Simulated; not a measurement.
According to plane-wave PAW PBE, ZrN in the rock salt structure (Fm-3m) relaxes to a = 4.595 Å. Zr has 6 nearest neighbours from 2.30 Å (octahedral); N has 6 nearest neighbours from 2.30 Å (octahedral). Its formation energy from the elements is -1.72 eV/atom, with no fitted shifts.

Electronic character: metallic (no gap).

Measured, for comparison: ΔH_f (eV/atom) -1.89 [room temperature; 298 K; as given in Rico Friedrich, Stefano Curtarolo, The Journal of Chemical Physics (2024), arXiv:2310.18187] against -1.72. The calculation is for a static lattice.

The cell was relaxed with PBE under the symmetry of its start. The run is not spin-polarised. With an odd number of electrons in the cell and no spin polarisation, the count alone makes it a metal. The references are the lowest solids computed at this level, not always the standard phases (solids in place of the gases). Spin–orbit coupling is left out wherever it is not named.

Potentials: the earlier of the program's two PAW sets.
